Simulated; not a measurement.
# SiH2O (triplet): PBE, r2SCAN, PBE0, B3LYP, BHLYP over a scan of the distance O1–H3 along a hydrogen transfer, cc-pVTZ, part 2 of 3

Gaussian basis; cc-pVTZ, all electrons in the functionals.

## (10) r2SCAN, 1.203 Å

File in.yaml:

```yaml
crystal:
  periodic: [false, false, false]
  atoms:
    - {symbol: O, position_ang: [-0.923423, -0.231644, 0.000000]}
    - {symbol: H, position_ang: [-1.172732, 0.694932, 0.000000]}
    - {symbol: H, position_ang: [0.279577, -0.231644, 0.000000]}
    - {symbol: Si, position_ang: [1.816577, -0.231644, 0.000000]}
basis:
  gaussian: {orbitals: cc-pVTZ}
magnetization: {spin_polarized: true, initial_magnetization: 2}
hamiltonian: {xc: {name: r2SCAN}}
output: {forces: true}
```

Launch:

```bash
> dft run in.yaml --threads 1 --pin off --events-out ev --progress --plain --max-ram 4096MiB --backend cpu
```

The log of the run:

```text
Functional definition: r2SCAN
  name "r2SCAN"
  cite "Furness, Kaplan, Ning, Perdew & Sun, J. Phys. Chem. Lett. 11, 8208 (2020) doi:10.1021/acs.jpclett.0c02405"
  cite "Furness, Kaplan, Ning, Perdew & Sun, J. Phys. Chem. Lett. 11, 9248 (2020) doi:10.1021/acs.jpclett.0c03077"
  parent r2scan
  parameter k0 = 0.174
  parameter k1 = 0.065
  parameter a1 = 4.9479
  exchange = r2scan_x(k0 = k0, k1 = k1, a1 = a1)
  correlation = r2scan_c
562 factors; their error is unknown
mean field evaluation 1: about -9944.9724 eV, gradient 4.3e1 eV
mean field evaluation 2: about -9789.2032 eV, gradient 1.4e2 eV
mean field evaluation 4: about -9951.1101 eV, gradient 1.1e1 eV
mean field evaluation 8: about -9951.8735 eV, gradient 7.8e-2 eV
mean field evaluation 16: about -9951.8457 eV, gradient 9.6e-5 eV
mean field evaluation 32: about -9951.7207 eV, gradient 1.7e-1 eV
mean field evaluation 64: about -9951.8095 eV, gradient 2.3e-1 eV
mean field -9951.84568132 eV, -365.7235831854 hartree, gradient 1.4e-6 eV, S^2 2.011180; 6 other end points of the search recorded, 0 dependent functions left out
the calculation of the forces begins
reference -9951.84569150 eV, -365.7235835593 hartree; 13, 11 occupied and 79, 81 virtual orbitals, 562 factors
Total energy: -9951.84569150 eV, -365.7235835593 hartree
Atom 0 at    -0.923423    -0.231644     0.000000 Å, force     1.014254    -0.654605     0.000000 eV/Å
Atom 1 at    -1.172732     0.694932     0.000000 Å, force     0.161722     0.460706    -0.000000 eV/Å
Atom 2 at     0.279577    -0.231644     0.000000 Å, force    -3.995013     0.173441    -0.000000 eV/Å
Atom 3 at     1.816577    -0.231644     0.000000 Å, force     2.819037     0.020459     0.000000 eV/Å
Dipole moment:     0.277355     0.278996    -0.000000 e Å
```

Wall time 15 s (1 thread of AMD EPYC 7R13, shared host).

From the report: ⟨S²⟩ of the determinant 2.011 (pure triplet: 2.00).

From 0.960 Å: +64.1 kJ/mol.

## (11) r2SCAN, 1.300 Å

File in.yaml:

```yaml
crystal:
  periodic: [false, false, false]
  atoms:
    - {symbol: O, position_ang: [-0.947673, -0.231644, 0.000000]}
    - {symbol: H, position_ang: [-1.196982, 0.694932, 0.000000]}
    - {symbol: H, position_ang: [0.352327, -0.231644, 0.000000]}
    - {symbol: Si, position_ang: [1.792327, -0.231644, 0.000000]}
basis:
  gaussian: {orbitals: cc-pVTZ}
magnetization: {spin_polarized: true, initial_magnetization: 2}
hamiltonian: {xc: {name: r2SCAN}}
output: {forces: true}
```

The command is unchanged.

The log of the run:

```text
Functional definition: r2SCAN
  name "r2SCAN"
  cite "Furness, Kaplan, Ning, Perdew & Sun, J. Phys. Chem. Lett. 11, 8208 (2020) doi:10.1021/acs.jpclett.0c02405"
  cite "Furness, Kaplan, Ning, Perdew & Sun, J. Phys. Chem. Lett. 11, 9248 (2020) doi:10.1021/acs.jpclett.0c03077"
  parent r2scan
  parameter k0 = 0.174
  parameter k1 = 0.065
  parameter a1 = 4.9479
  exchange = r2scan_x(k0 = k0, k1 = k1, a1 = a1)
  correlation = r2scan_c
562 factors; their error is unknown
mean field evaluation 1: about -9943.7333 eV, gradient 4.4e1 eV
mean field evaluation 2: about -9770.6514 eV, gradient 1.4e2 eV
mean field evaluation 4: about -9948.6482 eV, gradient 2.2e1 eV
mean field evaluation 8: about -9951.4555 eV, gradient 8.9e-2 eV
mean field evaluation 16: about -9951.4289 eV, gradient 8.2e-4 eV
mean field evaluation 32: about -9951.3128 eV, gradient 3.5e-1 eV
mean field evaluation 64: about -9950.7871 eV, gradient 5.5e0 eV
mean field -9951.42890553 eV, -365.7082669574 hartree, gradient 9.8e-6 eV, S^2 2.012056; 6 other end points of the search recorded, 0 dependent functions left out
the calculation of the forces begins
reference -9951.42891562 eV, -365.7082673281 hartree; 13, 11 occupied and 79, 81 virtual orbitals, 562 factors
Total energy: -9951.42891562 eV, -365.7082673281 hartree
Atom 0 at    -0.947673    -0.231644     0.000000 Å, force     0.682552    -0.741116     0.000000 eV/Å
Atom 1 at    -1.196982     0.694932     0.000000 Å, force     0.177440     0.533970     0.000000 eV/Å
Atom 2 at     0.352327    -0.231644     0.000000 Å, force    -4.673899     0.187531    -0.000000 eV/Å
Atom 3 at     1.792327    -0.231644     0.000000 Å, force     3.813908     0.019615     0.000000 eV/Å
Dipole moment:     0.280579     0.277759    -0.000000 e Å
```

It took 14 s on 1 thread of AMD EPYC 7R13, shared host.

From the report: ⟨S²⟩ of the determinant 2.012 (pure triplet: 2.00).

From 0.960 Å: +104.3 kJ/mol.

## (12) PBE0, 0.960 Å

File in.yaml:

```yaml
crystal:
  periodic: [false, false, false]
  atoms:
    - {symbol: O, position_ang: [-0.862555, -0.231644, 0.000000]}
    - {symbol: H, position_ang: [-1.111864, 0.694932, 0.000000]}
    - {symbol: H, position_ang: [0.096974, -0.231644, 0.000000]}
    - {symbol: Si, position_ang: [1.877445, -0.231644, 0.000000]}
basis:
  gaussian: {orbitals: cc-pVTZ}
magnetization: {spin_polarized: true, initial_magnetization: 2}
hamiltonian: {xc: {name: PBE0}}
output: {forces: true, orbitals: {seedname: orbitals}}
```

The command is unchanged.

The log of the run, shortened:

```text
Functional definition: PBE0
  name "PBE0"
  cite "Adamo & Barone, J. Chem. Phys. 110, 6158 (1999) doi:10.1063/1.478522"
  cite "Perdew, Burke & Ernzerhof, Phys. Rev. Lett. 77, 3865 (1996) doi:10.1103/PhysRevLett.77.3865"
  parent pbe
[...]
571 factors; their error is unknown
[...]
mean field -9948.76683511 eV, -365.6104376740 hartree, gradient 1.6e-7 eV, S^2 2.006067; 6 other end points of the search recorded, 0 dependent functions left out
[...]
WARN: the results are in doubt because the forces break the atoms' symmetry
[...]
Total energy: -9948.76685714 eV, -365.6104384836 hartree
Atom 0 at    -0.862555    -0.231644     0.000000 Å, force    -1.507120    -0.124602    -0.403092 eV/Å
Atom 1 at    -1.111864     0.694932     0.000000 Å, force     0.076600     0.108553    -0.000000 eV/Å
Atom 2 at     0.096974    -0.231644     0.000000 Å, force    -0.385027    -0.030365     0.620325 eV/Å
Atom 3 at     1.877445    -0.231644     0.000000 Å, force     1.815548     0.046414    -0.217234 eV/Å
Dipole moment:     0.150603     0.294323     0.038948 e Å
In doubt: the forces break the atoms' symmetry
```

Run time: 11 s. Hardware: 1 thread of AMD EPYC 7R13, shared host.

From the report: ⟨S²⟩ of the determinant 2.006 (pure triplet: 2.00). Mind the lines of doubt at the end of the log.

## (13) PBE0, 1.008 Å

File in.yaml:

```yaml
crystal:
  periodic: [false, false, false]
  atoms:
    - {symbol: O, position_ang: [-0.874673, -0.231644, 0.000000]}
    - {symbol: H, position_ang: [-1.123982, 0.694932, 0.000000]}
    - {symbol: H, position_ang: [0.133327, -0.231644, 0.000000]}
    - {symbol: Si, position_ang: [1.865327, -0.231644, 0.000000]}
basis:
  gaussian: {orbitals: cc-pVTZ}
magnetization: {spin_polarized: true, initial_magnetization: 2}
hamiltonian: {xc: {name: PBE0}}
output: {forces: true, orbitals: {seedname: orbitals}}
```

Launched as before.

The log of the run, shortened:

```text
Functional definition: PBE0
  name "PBE0"
  cite "Adamo & Barone, J. Chem. Phys. 110, 6158 (1999) doi:10.1063/1.478522"
  cite "Perdew, Burke & Ernzerhof, Phys. Rev. Lett. 77, 3865 (1996) doi:10.1103/PhysRevLett.77.3865"
  parent pbe
[...]
571 factors; their error is unknown
[...]
mean field -9948.70652483 eV, -365.6082213121 hartree, gradient 3.9e-8 eV, S^2 2.006370; 6 other end points of the search recorded, 0 dependent functions left out
[...]
WARN: the results are in doubt because the forces break the atoms' symmetry
[...]
Total energy: -9948.70654722 eV, -365.6082221350 hartree
Atom 0 at    -0.874673    -0.231644     0.000000 Å, force    -0.335140    -0.184691    -0.284599 eV/Å
Atom 1 at    -1.123982     0.694932     0.000000 Å, force     0.079050     0.126775    -0.000000 eV/Å
Atom 2 at     0.133327    -0.231644     0.000000 Å, force    -1.950468     0.031083     0.450231 eV/Å
Atom 3 at     1.865327    -0.231644     0.000000 Å, force     2.206558     0.026832    -0.165632 eV/Å
Dipole moment:     0.218418     0.286355     0.028615 e Å
In doubt: the forces break the atoms' symmetry
```

Run time: 11 s. Hardware: 1 thread of AMD EPYC 7R13, shared host.

From the report: ⟨S²⟩ of the determinant 2.006 (pure triplet: 2.00). The program marks this result as in doubt; its last lines say why.

From 0.960 Å: +5.8 kJ/mol.

## (14) PBE0, 1.105 Å

File in.yaml:

```yaml
crystal:
  periodic: [false, false, false]
  atoms:
    - {symbol: O, position_ang: [-0.898923, -0.231644, 0.000000]}
    - {symbol: H, position_ang: [-1.148232, 0.694932, 0.000000]}
    - {symbol: H, position_ang: [0.206077, -0.231644, 0.000000]}
    - {symbol: Si, position_ang: [1.841077, -0.231644, 0.000000]}
basis:
  gaussian: {orbitals: cc-pVTZ}
magnetization: {spin_polarized: true, initial_magnetization: 2}
hamiltonian: {xc: {name: PBE0}}
output: {forces: true, orbitals: {seedname: orbitals}}
```

The command is unchanged.

The log of the run, shortened:

```text
Functional definition: PBE0
  name "PBE0"
  cite "Adamo & Barone, J. Chem. Phys. 110, 6158 (1999) doi:10.1063/1.478522"
  cite "Perdew, Burke & Ernzerhof, Phys. Rev. Lett. 77, 3865 (1996) doi:10.1103/PhysRevLett.77.3865"
  parent pbe
[...]
571 factors; their error is unknown
[...]
mean field -9948.42116003 eV, -365.5977343492 hartree, gradient 5.5e-6 eV, S^2 2.007544; 2 other end points of the search recorded, 0 dependent functions left out
[...]
Total energy: -9948.42118233 eV, -365.5977351687 hartree
Atom 0 at    -0.898923    -0.231644     0.000000 Å, force     1.059042    -0.350535     0.000000 eV/Å
Atom 1 at    -1.148232     0.694932     0.000000 Å, force     0.142324     0.206283     0.000000 eV/Å
Atom 2 at     0.206077    -0.231644     0.000000 Å, force    -3.719538     0.129632    -0.000000 eV/Å
Atom 3 at     1.841077    -0.231644     0.000000 Å, force     2.518172     0.014620    -0.000000 eV/Å
Dipole moment:     0.285935     0.282092     0.000000 e Å
```

Wall time 8 s (1 thread of AMD EPYC 7R13, shared host).

From the report: ⟨S²⟩ of the determinant 2.008 (pure triplet: 2.00).

From 0.960 Å: +33.4 kJ/mol.

## (15) PBE0, 1.203 Å

File in.yaml:

```yaml
crystal:
  periodic: [false, false, false]
  atoms:
    - {symbol: O, position_ang: [-0.923423, -0.231644, 0.000000]}
    - {symbol: H, position_ang: [-1.172732, 0.694932, 0.000000]}
    - {symbol: H, position_ang: [0.279577, -0.231644, 0.000000]}
    - {symbol: Si, position_ang: [1.816577, -0.231644, 0.000000]}
basis:
  gaussian: {orbitals: cc-pVTZ}
magnetization: {spin_polarized: true, initial_magnetization: 2}
hamiltonian: {xc: {name: PBE0}}
output: {forces: true, orbitals: {seedname: orbitals}}
```

The command is unchanged.

The log of the run, shortened:

```text
Functional definition: PBE0
  name "PBE0"
  cite "Adamo & Barone, J. Chem. Phys. 110, 6158 (1999) doi:10.1063/1.478522"
  cite "Perdew, Burke & Ernzerhof, Phys. Rev. Lett. 77, 3865 (1996) doi:10.1103/PhysRevLett.77.3865"
  parent pbe
[...]
571 factors; their error is unknown
[...]
mean field -9948.02045691 eV, -365.5830087811 hartree, gradient 7.3e-6 eV, S^2 2.009246; 2 other end points of the search recorded, 0 dependent functions left out
[...]
Total energy: -9948.02047899 eV, -365.5830095925 hartree
Atom 0 at    -0.923423    -0.231644     0.000000 Å, force     1.195391    -0.482151     0.000000 eV/Å
Atom 1 at    -1.172732     0.694932     0.000000 Å, force     0.190831     0.295813     0.000000 eV/Å
Atom 2 at     0.279577    -0.231644     0.000000 Å, force    -4.344895     0.169159    -0.000000 eV/Å
Atom 3 at     1.816577    -0.231644     0.000000 Å, force     2.958672     0.017179     0.000000 eV/Å
Dipole moment:     0.314420     0.279413    -0.000000 e Å
```

It took 4.2 s on 1 thread of AMD EPYC 7R13, shared host.

From the report: ⟨S²⟩ of the determinant 2.009 (pure triplet: 2.00).

From 0.960 Å: +72.0 kJ/mol.

## (16) PBE0, 1.300 Å

File in.yaml:

```yaml
crystal:
  periodic: [false, false, false]
  atoms:
    - {symbol: O, position_ang: [-0.947673, -0.231644, 0.000000]}
    - {symbol: H, position_ang: [-1.196982, 0.694932, 0.000000]}
    - {symbol: H, position_ang: [0.352327, -0.231644, 0.000000]}
    - {symbol: Si, position_ang: [1.792327, -0.231644, 0.000000]}
basis:
  gaussian: {orbitals: cc-pVTZ}
magnetization: {spin_polarized: true, initial_magnetization: 2}
hamiltonian: {xc: {name: PBE0}}
output: {forces: true, orbitals: {seedname: orbitals}}
```

The command is unchanged.

The log of the run, shortened:

```text
Functional definition: PBE0
  name "PBE0"
  cite "Adamo & Barone, J. Chem. Phys. 110, 6158 (1999) doi:10.1063/1.478522"
  cite "Perdew, Burke & Ernzerhof, Phys. Rev. Lett. 77, 3865 (1996) doi:10.1103/PhysRevLett.77.3865"
  parent pbe
[...]
571 factors; their error is unknown
[...]
mean field -9947.57790016 eV, -365.5667451203 hartree, gradient 4.5e-6 eV, S^2 2.010417; 2 other end points of the search recorded, 0 dependent functions left out
[...]
Total energy: -9947.57792199 eV, -365.5667459228 hartree
Atom 0 at    -0.947673    -0.231644     0.000000 Å, force     0.715947    -0.584472    -0.000000 eV/Å
Atom 1 at    -1.196982     0.694932     0.000000 Å, force     0.213295     0.380149     0.000000 eV/Å
Atom 2 at     0.352327    -0.231644     0.000000 Å, force    -4.851354     0.185718     0.000000 eV/Å
Atom 3 at     1.792327    -0.231644     0.000000 Å, force     3.922112     0.018604    -0.000000 eV/Å
Dipole moment:     0.301622     0.278613    -0.000000 e Å
```

Run time: 4.3 s. Hardware: 1 thread of AMD EPYC 7R13, shared host.

From the report: ⟨S²⟩ of the determinant 2.010 (pure triplet: 2.00).

From 0.960 Å: +114.7 kJ/mol.

The fields below are evaluated on a grid from the run's orbitals.

Frontier orbitals at PBE0/cc-pVTZ (alpha spin), with the share of their density that lies nearest to each atom:

```csv
orbital,energy (eV),lies on
HOMO-1,-6.52,Si4 47 %; O1 26 %; H3 24 %
HOMO,-6.01,Si4 84 %; H3 14 %
LUMO,-3.66,Si4 84 %; H3 14 %
```

ELF in a plane through or near 4 of the atoms.

Ten even steps from ' ' (0.00) to '@' (0.98):
```
                                                        
                                                        
          ..::::::....                                  
      ..--==++++++==::                                  
    ..++##%%%%%%%%**--..      ::====--::..              
  ..--##%%@@@@@@%%##++::    ::==####**==::              
  ::++%%@@@@@@@@@@%%**==....==##%%%%##++::              
  --**@@@@@@@@%%########==::++####%%%%**--              
..--##@@@@@@%%--..--**%%%%****##..**##++::              
..==##@@@@@@++++##--==@@@@%%**##::++##++::              
..==##@@@@%%..##%%##..%%@@##==++%%@@@@##==..            
..--**@@@@@@==--++::--%%##==::--%%@@@@@@**..            
  ::++%%@@@@%%--..--**##++::....##@@@@@@**..            
  ::==%%@@@@@@@@%%%%%%##--..    ++##%%%%++..            
  ..--##%%@@@@@@@@@@%%##--      ::==++==::              
    ::**%%@@@@@@@@@@%%##--          ....                
      ::++**%%%%%%%%##**::..                            
        ::==++******++--..                              
          ..::------::..                                
                                                        
```
The map spans 8.8 Å across and 6.1 Å up, centred on the molecule. Atoms in the plane (x, y in Å): O1 (0.9, 0.4), H2 (1.3, -0.4), H3 (-0.4, 0.2), Si4 (-1.8, -0.1).

log10 of the density (e/Å³) in the same plane.

Ten even steps from '0' (-4.0) to '9' (1.7):
```
0011111111110000000000000000
0011112222111100100000000000
0011222222221112221100000000
0112233333322223333220000000
1223334444433344444432100000
1223444555444455655442100000
2234455555555556766543210000
2334555666655667877653210000
2334556666666677987653210000
2334566887667777887653210000
2345566998666666777653210000
2334566887666556677653210000
2334556666665555666543210000
2234555666554444555442100000
2234455555554433444332100000
2223444555443333333221000000
1122333444333222111100000000
1112233333332211100000000000
1011222222222110000000000000
0001112222211100000000000000
```
The map spans 8.8 Å across and 6.1 Å up, centred on the molecule. Atoms in the plane (x, y in Å): O1 (0.9, 0.4), H2 (1.3, -0.4), H3 (-0.4, 0.2), Si4 (-1.8, -0.1).

On the surface of density 0.002 e/bohr³ the electrostatic potential runs from -1.73 V near O1 to 2.63 V near Si4.

The spin density lies nearest to Si4 60 %; O1 20 %; H3 17 %.

[end of part 2 of 3]
